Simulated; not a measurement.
# BH4+ (triplet): one geometry, many settings at scale of all distances = 1.140

What do other methods and options give for BH4+ (triplet) at this geometry, and how long do they take?

Computed with an electronic-structure code, Gaussian basis. Level: the settings change from run to run.

20 further runs of the same task are left out: 2 for a known fault of the program, 1 for a mislabelled method, 13 that didn't finish, 4 set aside as unsound or not needed.

### Step 1. The geometry

The geometry derives from a PBE0/def2-TZVP stationary point (not a proven minimum). All distances are scaled together.

5 atoms, charge 1, spin multiplicity 3.

Atoms are counted from 1 here; the program's logs count them from 0.

Bond lengths: B1–H2 1.432 Å, B1–H3 1.432 Å, B1–H4 1.432 Å, B1–H5 1.432 Å. Angles: H2–B1–H3 65.3°, H2–B1–H4 135.2°, H2–B1–H5 135.2°, H3–B1–H4 135.2°, H3–B1–H5 135.2°, H4–B1–H5 65.3°.

### Step 2. BCCD on ROHF/cc-pVDZ

File in.yaml:

```yaml
crystal:
  periodic: [false, false, false]
  atoms:
    - {symbol: B, position_ang: [0.000000, 0.000000, 0.000000]}
    - {symbol: H, position_ang: [0.538621, 0.554376, 1.205327]}
    - {symbol: H, position_ang: [-0.553801, -0.536808, 1.206400]}
    - {symbol: H, position_ang: [-0.537981, 0.537398, -1.213276]}
    - {symbol: H, position_ang: [0.553161, -0.554967, -1.198450]}
basis:
  gaussian: {orbitals: cc-pVDZ}
total_charge: 1
magnetization: {spin_polarized: false, initial_magnetization: 2}
correlation: {method: bccd, electrons: outside_noble_gas}
```

Run with:

```console
$ dft run in.yaml --threads 1 --pin off --events-out ev --progress --plain --max-ram 2393MiB
```

The program printed:

```text
Functional definition: HF
  name "HF"
  cite "Fock, Z. Phys. 61, 126 (1930) doi:10.1007/BF01340294"
  parent pbe
  exchange = exact_x
  correlation = 0
305 factors; integrals over basis functions are off by at most 1.1e-3 eV
mean field evaluation 1: about -719.3744 eV, gradient 9.8e0 eV
mean field evaluation 2: about -719.3750 eV, gradient 9.8e0 eV
mean field evaluation 4: about -719.9262 eV, gradient 4.8e-1 eV
mean field evaluation 8: about -719.9278 eV, gradient 6.8e-5 eV
mean field evaluation 16: about -719.9278 eV, gradient 1.7e-6 eV
mean field -719.92782216 eV, -26.4568594797 hartree, gradient 1.7e-6 eV, S^2 2.000000; 0 other end points of the search recorded, 0 dependent functions left out
1 core orbitals not correlated: weight in the atoms' cores, before any rotation towards them, 1.000 or more for the frozen orbitals, at most 0.000 for the correlated occupied ones
reference -719.92782216 eV, -26.4568594797 hartree; 4, 2 occupied and 29, 31 virtual orbitals, 305 factors
second order -2.47615327 eV of doubles, -0.10031760 eV of singles
cycle   1  -3.06720506 eV  change   -4.9e-1 eV  update   5.2e-2
cycle   2  -3.24377373 eV  change   -1.8e-1 eV  update   2.0e-2
cycle   3  -3.25743948 eV  change   -1.4e-2 eV  update   6.0e-3
cycle   4  -3.25788901 eV  change   -4.5e-4 eV  update   1.9e-3
cycle   5  -3.25755254 eV  change    3.4e-4 eV  update   5.8e-4
cycle   6  -3.25756089 eV  change   -8.4e-6 eV  update   1.6e-4
cycle   7  -3.25760059 eV  change   -4.0e-5 eV  update   4.7e-5
cycle   8  -3.25758360 eV  change    1.7e-5 eV  update   1.8e-5
cycle   9  -3.25758068 eV  change    2.9e-6 eV  update   6.2e-6
Total energy: -723.18540283 eV, -26.5765733614 hartree
```

Run time: 0.36 s. Hardware: 1 thread of Arm Neoverse V2, shared host.

From the report: correlation -3.2576 eV; largest double amplitude 0.04.

### Step 3. NEVPT4(SD)(2,7)/def2-mTZVP

Changes to in.yaml since step 2:

```diff
@@ -9,5 +9,5 @@
 basis:
-  gaussian: {orbitals: cc-pVDZ}
+  gaussian: {orbitals: def2-mTZVP}
 total_charge: 1
 magnetization: {spin_polarized: false, initial_magnetization: 2}
-correlation: {method: bccd, electrons: outside_noble_gas}
+correlation: {method: fic_nevpt4_sd, electrons: all, active_space: {window: {electrons: 2, orbitals: 7}}}
```

Same command.

The program printed:

```text
Functional definition: HF
  name "HF"
  cite "Fock, Z. Phys. 61, 126 (1930) doi:10.1007/BF01340294"
  parent pbe
  exchange = exact_x
  correlation = 0
321 factors; integrals over basis functions are off by at most 8.4e-4 eV
mean field evaluation 1: about -719.0251 eV, gradient 1.1e1 eV
mean field evaluation 2: about -719.0300 eV, gradient 1.1e1 eV
mean field evaluation 4: about -719.6735 eV, gradient 6.2e-1 eV
mean field evaluation 8: about -719.6759 eV, gradient 1.9e-4 eV
mean field -719.67592582 eV, -26.4476024599 hartree, gradient 8.7e-7 eV, S^2 2.000000; 0 other end points of the search recorded, 0 dependent functions left out
reference -719.67592582 eV, -26.4476024599 hartree; 5, 3 occupied and 26, 28 virtual orbitals, 321 factors
state -719.73461060 eV, -26.4497590861 hartree
state -719.73461060 eV, -26.4497590861 hartree; corrected -722.78279428 eV, -26.5617777699 hartree
WARN: 1 active orbitals are nearly empty or full. The corrections depend on them more than the energy does, and are more stable in an active space without them
Total energy: -722.78279428 eV, -26.5617777699 hartree
```

It took 0.78 s on 1 thread of Arm Neoverse V2, shared host.

From the report: 18 determinants; active occupations 1.00, 1.00, 0.00, 0.00, 0.00, 0.00, 0.00. The report marks this result as in doubt.

### Step 4. BCCD(T) on UHF/def2-SVPD

Changes to in.yaml since step 3:

```diff
@@ -9,5 +9,6 @@
 basis:
-  gaussian: {orbitals: def2-mTZVP}
+  gaussian: {orbitals: def2-SVPD, fitting: {mean_field: def2-universal-jkfit}}
 total_charge: 1
-magnetization: {spin_polarized: false, initial_magnetization: 2}
-correlation: {method: fic_nevpt4_sd, electrons: all, active_space: {window: {electrons: 2, orbitals: 7}}}
+magnetization: {spin_polarized: true, initial_magnetization: 2}
+correlation: {method: bccd_t, electrons: outside_noble_gas, diis_vectors: 1}
+accuracy: high
```

The command is unchanged.

The program printed, shortened:

```text
Functional definition: HF
  name "HF"
  cite "Fock, Z. Phys. 61, 126 (1930) doi:10.1007/BF01340294"
  parent pbe
[...]
147 factors; integrals over basis functions are off by at most 4.0e-1 eV
[...]
mean field -719.60702262 eV, -26.4450703143 hartree, gradient 9.2e-8 eV, S^2 2.014973; 0 other end points of the search recorded, 0 dependent functions left out
1 core orbitals not correlated: weight in the atoms' cores, before any rotation towards them, 1.000 or more for the frozen orbitals, at most 0.000 for the correlated occupied ones
reference -719.60702262 eV, -26.4450703143 hartree; 4, 2 occupied and 47, 49 virtual orbitals, 147 factors
second order -2.42536326 eV of doubles, -0.00000000 eV of singles
cycle   1  -2.91306709 eV  change   -4.9e-1 eV  update   5.6e-2
[...]
cycle  28  -3.12730561 eV  change   1.4e-10 eV  update  2.3e-10
perturbative correction -0.08081441 eV, -0.0029698749 hartree
Total energy: -722.81514265 eV, -26.5629665507 hartree
```

Wall time 0.9 s (1 thread of Arm Neoverse V2, shared host).

From the report: ⟨S²⟩ of the determinant 2.015 (pure triplet: 2.00); correlation -3.2081 eV; largest double amplitude 0.03.

### Step 5. CISD/STO-3G

File in.yaml:

```yaml
crystal:
  periodic: [false, false, false]
  atoms:
    - {symbol: B, position_ang: [0.000000, 0.000000, 0.000000]}
    - {symbol: H, position_ang: [0.538621, 0.554376, 1.205327]}
    - {symbol: H, position_ang: [-0.553801, -0.536808, 1.206400]}
    - {symbol: H, position_ang: [-0.537981, 0.537398, -1.213276]}
    - {symbol: H, position_ang: [0.553161, -0.554967, -1.198450]}
basis:
  gaussian: {orbitals: STO-3G}
total_charge: 1
magnetization: {spin_polarized: false, initial_magnetization: 2}
correlation: {active_space: {ras: {orbitals: [3, 2, 4], electrons: 8, max_holes: 2, max_particles: 2}, fixed_orbitals: true}}
```

Launched as before.

The program printed:

```text
Functional definition: HF
  name "HF"
  cite "Fock, Z. Phys. 61, 126 (1930) doi:10.1007/BF01340294"
  parent pbe
  exchange = exact_x
  correlation = 0
112 factors; integrals over basis functions are off by at most 1.2e-5 eV
mean field evaluation 1: about -709.9909 eV, gradient 7.5e0 eV
mean field evaluation 2: about -709.9986 eV, gradient 7.4e0 eV
mean field evaluation 4: about -710.3387 eV, gradient 1.5e-1 eV
mean field evaluation 8: about -710.3388 eV, gradient 1.2e-4 eV
mean field -710.33877764 eV, -26.1044685933 hartree, gradient 8.7e-7 eV, S^2 2.000000; 0 other end points of the search recorded, 0 dependent functions left out
reference -710.33877764 eV, -26.1044685933 hartree; 5, 3 occupied and 4, 6 virtual orbitals, 112 factors
state -712.32461828 eV, -26.1774468908 hartree
Total energy: -712.32461828 eV, -26.1774468908 hartree
```

Run time: 0.06 s. Hardware: 1 thread of Arm Neoverse V2, shared host.

From the report: 386 determinants.

### Step 6. CISD/6-31G

Changes to in.yaml since step 5:

```diff
@@ -9,5 +9,6 @@
 basis:
-  gaussian: {orbitals: STO-3G}
+  gaussian: {orbitals: 6-31G}
 total_charge: 1
 magnetization: {spin_polarized: false, initial_magnetization: 2}
-correlation: {active_space: {ras: {orbitals: [3, 2, 4], electrons: 8, max_holes: 2, max_particles: 2}, fixed_orbitals: true}}
+correlation: {active_space: {ras: {orbitals: [2, 2, 12], electrons: 6, max_holes: 2, max_particles: 2}, fixed_orbitals: true}}
+output: {forces: true}
```

The command is unchanged.

The program printed, shortened:

```text
Functional definition: HF
  name "HF"
  cite "Fock, Z. Phys. 61, 126 (1930) doi:10.1007/BF01340294"
  parent pbe
[...]
254 factors; integrals over basis functions are off by at most 3.1e-4 eV
[...]
mean field -718.99248595 eV, -26.4224865081 hartree, gradient 2.4e-6 eV, S^2 2.000000; 0 other end points of the search recorded, 0 dependent functions left out
reference -718.99248595 eV, -26.4224865081 hartree; 5, 3 occupied and 12, 14 virtual orbitals, 254 factors
state -721.20363390 eV, -26.5037446964 hartree
[...]
Total energy: -721.20363390 eV, -26.5037446964 hartree
Atom 0 at     0.000000     0.000000     0.000000 Å, force    -0.000000     0.000000     0.000004 eV/Å
Atom 1 at     0.538621     0.554376     1.205327 Å, force    -0.423830    -0.447930    -1.810646 eV/Å
Atom 2 at    -0.553801    -0.536808     1.206400 Å, force     0.446629     0.421544    -1.811501 eV/Å
Atom 3 at    -0.537981     0.537398    -1.213276 Å, force     0.423321    -0.422015     1.816978 eV/Å
Atom 4 at     0.553161    -0.554967    -1.198450 Å, force    -0.446120     0.448401     1.805165 eV/Å
Dipole moment:    -0.000000     0.000000     0.000000 e Å
```

It took 0.42 s on 1 thread of Arm Neoverse V2, shared host.

From the report: 1,568 determinants.

### Step 7. MP2 on UHF/cc-pVDZ

File in.yaml:

```yaml
crystal:
  periodic: [false, false, false]
  atoms:
    - {symbol: B, position_ang: [0.000000, 0.000000, 0.000000]}
    - {symbol: H, position_ang: [0.538621, 0.554376, 1.205327]}
    - {symbol: H, position_ang: [-0.553801, -0.536808, 1.206400]}
    - {symbol: H, position_ang: [-0.537981, 0.537398, -1.213276]}
    - {symbol: H, position_ang: [0.553161, -0.554967, -1.198450]}
basis:
  gaussian: {orbitals: cc-pVDZ}
total_charge: 1
magnetization: {spin_polarized: true, initial_magnetization: 2}
correlation: {method: mp2, electrons: outside_noble_gas}
```

Launched as before.

The program printed:

```text
Functional definition: HF
  name "HF"
  cite "Fock, Z. Phys. 61, 126 (1930) doi:10.1007/BF01340294"
  parent pbe
  exchange = exact_x
  correlation = 0
305 factors; integrals over basis functions are off by at most 1.1e-3 eV
mean field evaluation 1: about -719.4621 eV, gradient 7.9e0 eV
mean field evaluation 2: about -719.4627 eV, gradient 7.9e0 eV
mean field evaluation 4: about -720.0810 eV, gradient 5.7e-1 eV
mean field evaluation 8: about -720.0885 eV, gradient 2.1e-3 eV
mean field -720.08846573 eV, -26.4627630219 hartree, gradient 1.3e-6 eV, S^2 2.013295; 0 other end points of the search recorded, 0 dependent functions left out
1 core orbitals not correlated: weight in the atoms' cores, before any rotation towards them, 1.000 or more for the frozen orbitals, at most 0.000 for the correlated occupied ones
reference -720.08846573 eV, -26.4627630219 hartree; 4, 2 occupied and 29, 31 virtual orbitals, 305 factors
second order -2.38169665 eV of doubles, -0.00000000 eV of singles
Total energy: -722.47016238 eV, -26.5502887595 hartree
```

Run time: 0.09 s. Hardware: 1 thread of Arm Neoverse V2, shared host.

From the report: ⟨S²⟩ of the determinant 2.013 (pure triplet: 2.00).

### Step 8. CCSDT(Q) on ROHF/cc-pVDZ

Changes to in.yaml since step 7:

```diff
@@ -11,3 +11,4 @@
 total_charge: 1
-magnetization: {spin_polarized: true, initial_magnetization: 2}
-correlation: {method: mp2, electrons: outside_noble_gas}
+magnetization: {spin_polarized: false, initial_magnetization: 2}
+correlation: {method: ccsdt_q, electrons: valence}
+accuracy: high
```

Launched as before.

The program printed, shortened:

```text
Functional definition: HF
  name "HF"
  cite "Fock, Z. Phys. 61, 126 (1930) doi:10.1007/BF01340294"
  parent pbe
[...]
730 factors; integrals over basis functions are off by at most 3.3e-9 eV
[...]
mean field -719.92782484 eV, -26.4568595781 hartree, gradient 2.2e-8 eV, S^2 2.000000; 0 other end points of the search recorded, 0 dependent functions left out
1 core orbitals not correlated: weight in the atoms' cores, before any rotation towards them, 1.000 or more for the frozen orbitals, at most 0.000 for the correlated occupied ones
reference -719.92782484 eV, -26.4568595781 hartree; 4, 2 occupied and 29, 31 virtual orbitals, 730 factors
second order -2.47616540 eV of doubles, -0.10031804 eV of singles
cycle   1  -3.06139694 eV  change   -4.8e-1 eV  update   5.6e-2
[...]
cycle  21  -3.35247722 eV  change   4.2e-10 eV  update  3.1e-10
perturbative correction -0.00154426 eV, -0.0000567504 hartree
Total energy: -723.28184631 eV, -26.5801175939 hartree
```

Run time: 3.9 s. Hardware: 1 thread of Arm Neoverse V2, shared host.

From the report: correlation -3.3540 eV; T1 0.018; largest double amplitude 0.04.

### Step 9. CISD/cc-pVDZ

Changes to in.yaml since step 8:

```diff
@@ -12,3 +12,3 @@
 magnetization: {spin_polarized: false, initial_magnetization: 2}
-correlation: {method: ccsdt_q, electrons: valence}
+correlation: {active_space: {ras: {orbitals: [2, 2, 29], electrons: 6, max_holes: 2, max_particles: 2}, fixed_orbitals: true}}
 accuracy: high
```

Launched as before.

The program printed:

```text
Functional definition: HF
  name "HF"
  cite "Fock, Z. Phys. 61, 126 (1930) doi:10.1007/BF01340294"
  parent pbe
  exchange = exact_x
  correlation = 0
730 factors; integrals over basis functions are off by at most 3.3e-9 eV
mean field evaluation 1: about -719.3744 eV, gradient 9.8e0 eV
mean field evaluation 2: about -719.3750 eV, gradient 9.8e0 eV
mean field evaluation 4: about -719.9262 eV, gradient 4.8e-1 eV
mean field evaluation 8: about -719.9278 eV, gradient 6.8e-5 eV
mean field -719.92782484 eV, -26.4568595781 hartree, gradient 2.2e-8 eV, S^2 2.000000; 0 other end points of the search recorded, 0 dependent functions left out
reference -719.92782484 eV, -26.4568595781 hartree; 5, 3 occupied and 29, 31 virtual orbitals, 730 factors
state -723.10025229 eV, -26.5734441367 hartree
Total energy: -723.10025229 eV, -26.5734441367 hartree
```

Wall time 0.63 s (1 thread of Arm Neoverse V2, shared host).

From the report: 8,570 determinants.

### Step 10. MRCISD+Q(4,3)/cc-pVDZ

Changes to in.yaml since step 9:

```diff
@@ -12,3 +12,2 @@
 magnetization: {spin_polarized: false, initial_magnetization: 2}
-correlation: {active_space: {ras: {orbitals: [2, 2, 29], electrons: 6, max_holes: 2, max_particles: 2}, fixed_orbitals: true}}
-accuracy: high
+correlation: {method: fic_mrcisd_q, electrons: outside_noble_gas, active_space: {window: {electrons: 4, orbitals: 3}, states: [{multiplicity: 3, weights: [0.5, 1]}], root: 1}}
```

The command is unchanged.

The program printed, shortened:

```text
Functional definition: HF
  name "HF"
  cite "Fock, Z. Phys. 61, 126 (1930) doi:10.1007/BF01340294"
  parent pbe
[...]
640 factors; integrals over basis functions are off by at most 1.4e-7 eV
[...]
mean field -719.92782483 eV, -26.4568595778 hartree, gradient 1.7e-6 eV, S^2 2.000000; 0 other end points of the search recorded, 0 dependent functions left out
reference -719.92782483 eV, -26.4568595778 hartree; 5, 3 occupied and 29, 31 virtual orbitals, 640 factors
state -719.64641290 eV, -26.4465178801 hartree
state -714.64442095 eV, -26.2626980667 hartree
contracted CI cycle   1: correlation 0.00000000 eV, 0.0000000000 hartree, residual 1.33e1 eV
contracted CI cycle   2: correlation -3.27341967 eV, -0.1202959541 hartree, residual 2.32e0 eV
contracted CI cycle   3: correlation -3.38669074 eV, -0.1244585892 hartree, residual 6.16e-1 eV
[...]
contracted CI cycle   4: correlation -3.61128766 eV, -0.1327123736 hartree, residual 3.72e-1 eV
contracted CI cycle   5: correlation -3.61494692 eV, -0.1328468490 hartree, residual 1.54e-1 eV
contracted CI cycle   6: correlation -3.61568570 eV, -0.1328739987 hartree, residual 7.77e-2 eV
contracted CI cycle   7: correlation -3.61587107 eV, -0.1328808108 hartree, residual 3.29e-2 eV
contracted CI cycle   8: correlation -3.61589640 eV, -0.1328817417 hartree, residual 1.09e-2 eV
contracted CI cycle   9: correlation -3.61589915 eV, -0.1328818427 hartree, residual 3.56e-3 eV
contracted CI cycle  10: correlation -3.61589953 eV, -0.1328818567 hartree, residual 1.65e-3 eV
contracted CI cycle  11: correlation -3.61589962 eV, -0.1328818601 hartree, residual 8.52e-4 eV
contracted CI cycle  12: correlation -3.61589964 eV, -0.1328818608 hartree, residual 3.44e-4 eV
state -714.64442095 eV, -26.2626980667 hartree; corrected -718.68292121 eV, -26.4111102138 hartree
Total energy: -718.68292121 eV, -26.4111102138 hartree
```

Run time: 0.42 s. Hardware: 1 thread of Arm Neoverse V2, shared host.

From the report: 2 determinants; active occupations (of the averaged states) 1.67, 1.33, 1.00.

### Step 11. All runs side by side

Where basis and cores are those of an earlier FCI/cc-pVDZ run (-723.2821 eV), and the state is the same kind, the miss against it is given. † marks a result that the program doubts.

| level | correlated | functions | energy (eV) | from FCI (meV) | time |
| --- | --- | --- | --- | --- | --- |
| BCCD on ROHF/cc-pVDZ | outside noble gas | 34 | -723.1854 | 96.7 | 0.36 s |
| NEVPT4(SD)(2,7)/def2-mTZVP † | all | 31 | -722.7828 |  | 0.78 s |
| BCCD(T) on UHF/def2-SVPD | outside noble gas | 52 | -722.8151 |  | 0.9 s |
| CISD/STO-3G | all | 9 | -712.3246 |  | 0.06 s |
| CISD/6-31G | outside noble gas | 17 | -721.2036 |  | 0.42 s |
| MP2 on UHF/cc-pVDZ | outside noble gas | 34 | -722.4702 | 811.9 | 0.09 s |
| CCSDT(Q) on ROHF/cc-pVDZ | valence | 34 | -723.2818 | 0.2 | 3.9 s |
| CISD/cc-pVDZ | outside noble gas | 34 | -723.1003 | 181.8 | 0.63 s |
| MRCISD+Q(4,3)/cc-pVDZ (excited root 1 of an average) | outside noble gas | 34 | -718.6829 |  | 0.42 s |

### Step 12. Summary of results

```
quantity                            value
    runs                                9
quickest              CISD/STO-3G, 0.06 s
 slowest  CCSDT(Q) on ROHF/cc-pVDZ, 3.9 s
```

What this shows: Total energies in different bases, with other cores or another treatment of relativity can't be set against each other. CCSDT(Q) on ROHF/cc-pVDZ took 65 times as long as CISD/STO-3G; the jobs differ in more than the method. Among the correlated runs with a miss given, it spans +0 to +812 meV.
